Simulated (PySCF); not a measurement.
C3H9N, charge -1, doublet, at the geometry of the source list (a state made from the parent by changing its charge; the spin is typed, not shown lowest) (in this run its highest filled SCF level lies above zero, so its values depend strongly on the basis, on diffuse functions most of all); PySCF with DF-R2SCAN/cc-pVTZ.

The PySCF input:
```python
from pyscf import gto, scf, dft

mol = gto.Mole()
mol.atom = '''
    C    -0.35760000    1.30020000    0.29480000
    N    -0.13680000   -0.12320000    0.43870000
    C     1.26680000   -0.45270000    0.30920000
    C    -0.94200000   -0.87700000   -0.49870000
    H    -0.06670000    1.67800000   -0.69890000
    H     0.22140000    1.82880000    1.05040000
    H    -1.41340000    1.51470000    0.45250000
    H     1.67370000   -0.20010000   -0.68350000
    H     1.39910000   -1.52030000    0.47740000
    H     1.83160000    0.09110000    1.06470000
    H    -0.69290000   -0.65480000   -1.54910000
    H    -0.79050000   -1.94100000   -0.32350000
    H    -1.99270000   -0.64360000   -0.33410000
'''
mol.basis = 'cc-pvtz'
mol.charge = -1
mol.spin = 1
mol.verbose = 4
mol.build()

mf = dft.UKS(mol)
mf.xc = 'r2scan'
mf = mf.density_fit(auxbasis='def2-universal-jkfit')
mf.kernel()
mf.analyze()
```

### Question
What does PySCF print? Leave out banner, timings and long lists.

### Answer

```
PySCF version 2.14.0

[INPUT] verbose = 4
[INPUT] num. atoms = 13
[INPUT] num. electrons = 35
[INPUT] charge = -1
[INPUT] spin (= nelec alpha-beta = 2S) = 1
[INPUT] symmetry False subgroup None
[INPUT] Mole.unit = angstrom
[INPUT] Symbol           X                Y                Z      unit          X                Y                Z       unit  Magmom
[...]
nuclear repulsion = 139.207885498508
number of shells = 90
number of NR pGTOs = 312
number of NR cGTOs = 246
basis = cc-pvtz
ecp = {}

******** <class 'pyscf.df.df_jk.DFUKS'> ********
method = DFUKS
initial guess = minao
damping factor = 0
level_shift factor = 0
DIIS = <class 'pyscf.scf.diis.CDIIS'>
diis_start_cycle = 1
diis_space = 8
diis_damp = 0
SCF conv_tol = 1e-09
SCF conv_tol_grad = None
SCF max_cycles = 50
direct_scf = False
number electrons alpha = 18  beta = 17
XC library pyscf.dft.libxc version 7.1.2
    S. Lehtola, C. Steigemann, M. J. T. Oliveira, and M. A. L. Marques,  SoftwareX 7, 1–5 (2018)
XC functionals = r2scan
    J. W. Furness, A. D. Kaplan, J. Ning, J. P. Perdew, and J. Sun,  J. Phys. Chem. Lett. 11, 8208–8215 (2020)
    J. W. Furness, A. D. Kaplan, J. Ning, J. P. Perdew, and J. Sun,  J. Phys. Chem. Lett. 11, 9248–9248 (2020)
    J. W. Furness, A. D. Kaplan, J. Ning, J. P. Perdew, and J. Sun,  J. Phys. Chem. Lett. 11, 8208–8215 (2020)
    J. W. Furness, A. D. Kaplan, J. Ning, J. P. Perdew, and J. Sun,  J. Phys. Chem. Lett. 11, 9248–9248 (2020)
radial grids:
    Treutler-Ahlrichs [JCP 102, 346 (1995); DOI:10.1063/1.469408] (M4) radial grids

becke partition: Becke, JCP 88, 2547 (1988); DOI:10.1063/1.454033
pruning grids: <function nwchem_prune>
grids dens level: 3
symmetrized grids: False
atomic radii adjust function: <function treutler_atomic_radii_adjust>
small_rho_cutoff = 0
Set gradient conv threshold to 3.16228e-05
tot grids = 144528
init E= -174.458019395156

cycle= 1 E= -174.219885788658  delta_E= 0.238  |g|= 0.384  |ddm|= 5.62
cycle= 2 E= -174.105034951183  delta_E= 0.115  |g|= 0.633  |ddm|= 12.4
cycle= 3 E= -174.325615515915  delta_E= -0.221  |g|= 0.0928  |ddm|= 3.41
cycle= 4 E= -174.328560055376  delta_E= -0.00294  |g|= 0.0417  |ddm|= 0.465
cycle= 5 E= -174.329275842292  delta_E= -0.000716  |g|= 0.00699  |ddm|= 0.461
cycle= 6 E= -174.329305377377  delta_E= -2.95e-05  |g|= 0.00213  |ddm|= 0.174
cycle= 7 E= -174.329309250821  delta_E= -3.87e-06  |g|= 0.00126  |ddm|= 0.104
cycle= 8 E= -174.329310448213  delta_E= -1.2e-06  |g|= 0.000144  |ddm|= 0.028
cycle= 9 E= -174.329310496941  delta_E= -4.87e-08  |g|= 4.36e-05  |ddm|= 0.0129
cycle= 10 E= -174.329310499711  delta_E= -2.77e-09  |g|= 2.02e-05  |ddm|= 0.00269
cycle= 11 E= -174.329310499894  delta_E= -1.83e-10  |g|= 1.62e-05  |ddm|= 0.000724
Extra cycle  E= -174.329310499589  delta_E= 3.05e-10  |g|= 2.86e-05  |ddm|= 0.000818
converged SCF energy = -174.329310499589  <S^2> = 0.75401218  2S+1 = 2.0040082
**** SCF Summaries ****
Total Energy =                        -174.329310499588672
Nuclear Repulsion Energy =             139.207885498508091
One-electron Energy =                 -515.231040428003439
Two-electron Energy =                  201.693844429906676
Two-electron Coulomb Energy =          228.320616062403360
DFT Exchange-Correlation Energy =      -26.626771632496688
**** MO energy ****
                             alpha | beta                alpha | beta
[...]
To work with the spin densities directly, `use mulliken_meta_spin()` only printing them here.

 ** Mulliken spin pop alpha/beta on meta-lowdin orthogonal AOs **
 ** Mulliken Spin Density (per AO)  **
spin_pop of  0 C 1s        0.00000
spin_pop of  0 C 2s        0.05214
spin_pop of  0 C 3s        0.00820
spin_pop of  0 C 4s        0.00634
spin_pop of  0 C 2px      -0.00720
spin_pop of  0 C 2py       0.02323
spin_pop of  0 C 2pz      -0.00509
spin_pop of  0 C 3px       0.00002
spin_pop of  0 C 3py       0.00044
spin_pop of  0 C 3pz       0.00010
spin_pop of  0 C 4px       0.00013
spin_pop of  0 C 4py       0.00195
spin_pop of  0 C 4pz       0.00008
spin_pop of  0 C 3dxy     -0.00001
spin_pop of  0 C 3dyz     -0.00011
spin_pop of  0 C 3dz^2    -0.00004
spin_pop of  0 C 3dxz     -0.00001
spin_pop of  0 C 3dx2-y2    0.00003
spin_pop of  0 C 4dxy      0.00001
spin_pop of  0 C 4dyz      0.00001
spin_pop of  0 C 4dz^2     0.00002
spin_pop of  0 C 4dxz     -0.00000
spin_pop of  0 C 4dx2-y2    0.00000
spin_pop of  0 C 4f-3      0.00011
spin_pop of  0 C 4f-2      0.00003
spin_pop of  0 C 4f-1      0.00033
spin_pop of  0 C 4f+0      0.00030
spin_pop of  0 C 4f+1      0.00089
spin_pop of  0 C 4f+2      0.00008
spin_pop of  0 C 4f+3      0.00025
spin_pop of  1 N 1s        0.00000
spin_pop of  1 N 2s        0.00022
spin_pop of  1 N 3s        0.00110
spin_pop of  1 N 4s       -0.00000
spin_pop of  1 N 2px      -0.00268
spin_pop of  1 N 2py      -0.00262
spin_pop of  1 N 2pz      -0.00539
spin_pop of  1 N 3px       0.00004
spin_pop of  1 N 3py       0.00004
spin_pop of  1 N 3pz       0.00024
spin_pop of  1 N 4px       0.00002
spin_pop of  1 N 4py       0.00002
spin_pop of  1 N 4pz       0.00024
spin_pop of  1 N 3dxy     -0.00001
spin_pop of  1 N 3dyz     -0.00000
spin_pop of  1 N 3dz^2     0.00003
spin_pop of  1 N 3dxz      0.00000
spin_pop of  1 N 3dx2-y2   -0.00002
spin_pop of  1 N 4dxy      0.00000
spin_pop of  1 N 4dyz      0.00000
spin_pop of  1 N 4dz^2    -0.00000
spin_pop of  1 N 4dxz      0.00000
spin_pop of  1 N 4dx2-y2    0.00001
spin_pop of  1 N 4f-3      0.00001
spin_pop of  1 N 4f-2      0.00000
spin_pop of  1 N 4f-1      0.00000
spin_pop of  1 N 4f+0      0.00000
spin_pop of  1 N 4f+1      0.00000
spin_pop of  1 N 4f+2     -0.00000
spin_pop of  1 N 4f+3      0.00001
spin_pop of  2 C 1s        0.00000
spin_pop of  2 C 2s        0.05212
spin_pop of  2 C 3s        0.00820
spin_pop of  2 C 4s        0.00634
spin_pop of  2 C 2px       0.02230
spin_pop of  2 C 2py      -0.00624
spin_pop of  2 C 2pz      -0.00511
spin_pop of  2 C 3px       0.00043
spin_pop of  2 C 3py       0.00003
[...]
spin_pop of  4 H 2py       0.00038
spin_pop of  4 H 2pz       0.00050
spin_pop of  4 H 3px       0.00010
spin_pop of  4 H 3py       0.00001
spin_pop of  4 H 3pz       0.00074
spin_pop of  4 H 3dxy      0.00001
spin_pop of  4 H 3dyz      0.00005
spin_pop of  4 H 3dz^2     0.00035
spin_pop of  4 H 3dxz      0.00012
spin_pop of  4 H 3dx2-y2    0.00000
spin_pop of  5 H 1s        0.04296
spin_pop of  5 H 2s        0.04613
spin_pop of  5 H 3s        0.00112
spin_pop of  5 H 2px       0.00035
spin_pop of  5 H 2py       0.00002
spin_pop of  5 H 2pz       0.00027
spin_pop of  5 H 3px       0.00039
spin_pop of  5 H 3py       0.00012
spin_pop of  5 H 3pz       0.00055
spin_pop of  5 H 3dxy      0.00011
spin_pop of  5 H 3dyz      0.00015
spin_pop of  5 H 3dz^2     0.00005
spin_pop of  5 H 3dxz      0.00033
spin_pop of  5 H 3dx2-y2    0.00005
spin_pop of  6 H 1s        0.04294
spin_pop of  6 H 2s        0.04608
spin_pop of  6 H 3s        0.00111
spin_pop of  6 H 2px       0.00050
spin_pop of  6 H 2py       0.00015
spin_pop of  6 H 2pz      -0.00001
spin_pop of  6 H 3px       0.00103
spin_pop of  6 H 3py       0.00000
spin_pop of  6 H 3pz       0.00003
spin_pop of  6 H 3dxy      0.00001
spin_pop of  6 H 3dyz     -0.00000
spin_pop of  6 H 3dz^2     0.00012
spin_pop of  6 H 3dxz      0.00003
spin_pop of  6 H 3dx2-y2    0.00054
spin_pop of  7 H 1s        0.02328
spin_pop of  7 H 2s        0.04239
spin_pop of  7 H 3s        0.00093
spin_pop of  7 H 2px       0.00033
spin_pop of  7 H 2py       0.00017
spin_pop of  7 H 2pz       0.00052
spin_pop of  7 H 3px       0.00001
spin_pop of  7 H 3py       0.00010
spin_pop of  7 H 3pz       0.00074
spin_pop of  7 H 3dxy      0.00001
spin_pop of  7 H 3dyz      0.00010
spin_pop of  7 H 3dz^2     0.00035
spin_pop of  7 H 3dxz      0.00007
spin_pop of  7 H 3dx2-y2    0.00000
spin_pop of  8 H 1s        0.04292
spin_pop of  8 H 2s        0.04606
spin_pop of  8 H 3s        0.00111
spin_pop of  8 H 2px       0.00019
spin_pop of  8 H 2py       0.00046
spin_pop of  8 H 2pz      -0.00001
spin_pop of  8 H 3px       0.00000
spin_pop of  8 H 3py       0.00103
spin_pop of  8 H 3pz       0.00003
spin_pop of  8 H 3dxy     -0.00000
spin_pop of  8 H 3dyz      0.00003
spin_pop of  8 H 3dz^2     0.00011
spin_pop of  8 H 3dxz     -0.00000
spin_pop of  8 H 3dx2-y2    0.00055
spin_pop of  9 H 1s        0.04293
spin_pop of  9 H 2s        0.04610
spin_pop of  9 H 3s        0.00112
spin_pop of  9 H 2px       0.00001
spin_pop of  9 H 2py       0.00037
spin_pop of  9 H 2pz       0.00027
spin_pop of  9 H 3px       0.00015
spin_pop of  9 H 3py       0.00036
spin_pop of  9 H 3pz       0.00055
spin_pop of  9 H 3dxy      0.00013
spin_pop of  9 H 3dyz      0.00030
spin_pop of  9 H 3dz^2     0.00005
spin_pop of  9 H 3dxz      0.00018
spin_pop of  9 H 3dx2-y2    0.00003
spin_pop of  10 H 1s        0.02327
spin_pop of  10 H 2s        0.04237
spin_pop of  10 H 3s        0.00093
spin_pop of  10 H 2px       0.00052
spin_pop of  10 H 2py       0.00045
spin_pop of  10 H 2pz       0.00005
spin_pop of  10 H 3px       0.00017
spin_pop of  10 H 3py       0.00014
spin_pop of  10 H 3pz       0.00054
spin_pop of  10 H 3dxy      0.00001
spin_pop of  10 H 3dyz      0.00012
spin_pop of  10 H 3dz^2     0.00026
spin_pop of  10 H 3dxz      0.00014
spin_pop of  10 H 3dx2-y2   -0.00000
spin_pop of  11 H 1s        0.04293
spin_pop of  11 H 2s        0.04606
spin_pop of  11 H 3s        0.00111
spin_pop of  11 H 2px       0.00024
spin_pop of  11 H 2py       0.00024
spin_pop of  11 H 2pz       0.00015
spin_pop of  11 H 3px       0.00008
spin_pop of  11 H 3py       0.00091
spin_pop of  11 H 3pz       0.00008
spin_pop of  11 H 3dxy      0.00012
spin_pop of  11 H 3dyz      0.00011
spin_pop of  11 H 3dz^2     0.00013
spin_pop of  11 H 3dxz     -0.00000
spin_pop of  11 H 3dx2-y2    0.00033
spin_pop of  12 H 1s        0.04292
spin_pop of  12 H 2s        0.04608
spin_pop of  12 H 3s        0.00111
spin_pop of  12 H 2px       0.00021
spin_pop of  12 H 2py       0.00029
spin_pop of  12 H 2pz       0.00015
spin_pop of  12 H 3px       0.00087
spin_pop of  12 H 3py       0.00012
spin_pop of  12 H 3pz       0.00007
spin_pop of  12 H 3dxy      0.00019
spin_pop of  12 H 3dyz      0.00000
spin_pop of  12 H 3dz^2     0.00014
spin_pop of  12 H 3dxz      0.00010
spin_pop of  12 H 3dx2-y2    0.00026
 ** Mulliken Spin Density (per atom)  **
spin density of  0 C =      0.08223
spin density of  1 N =     -0.00874
spin density of  2 C =      0.08220
spin density of  3 C =      0.08218
spin density of  4 H =      0.06903
spin density of  5 H =      0.09260
spin density of  6 H =      0.09253
spin density of  7 H =      0.06899
spin density of  8 H =      0.09249
spin density of  9 H =      0.09254
spin density of  10 H =      0.06896
spin density of  11 H =      0.09250
spin density of  12 H =      0.09250
 ** Mulliken pop alpha/beta on meta-lowdin orthogonal AOs **
 ** Mulliken pop       alpha | beta **
In total            18.00000 | 17.00000
 ** Mulliken atomic charges   ( Nelec_alpha | Nelec_beta ) **
charge of  0C =     -0.29343  (     3.18783      3.10560 )
charge of  1N =     -0.19569  (     3.59348      3.60221 )
charge of  2C =     -0.29336  (     3.18778      3.10558 )
charge of  3C =     -0.29334  (     3.18776      3.10558 )
charge of  4H =     -0.00412  (     0.53657      0.46755 )
charge of  5H =      0.01462  (     0.53899      0.44639 )
charge of  6H =      0.01468  (     0.53893      0.44639 )
charge of  7H =     -0.00410  (     0.53655      0.46755 )
charge of  8H =      0.01471  (     0.53889      0.44640 )
charge of  9H =      0.01469  (     0.53892      0.44639 )
charge of  10H =     -0.00406  (     0.53651      0.46755 )
charge of  11H =      0.01468  (     0.53891      0.44641 )
charge of  12H =      0.01470  (     0.53890      0.44640 )

WARN: System has nonzero charge -1; the dipole moment is origin-dependent.
Location of origin: [0. 0. 0.]

Dipole moment(X, Y, Z, Debye):  0.10921,  0.09642, -0.35234
```
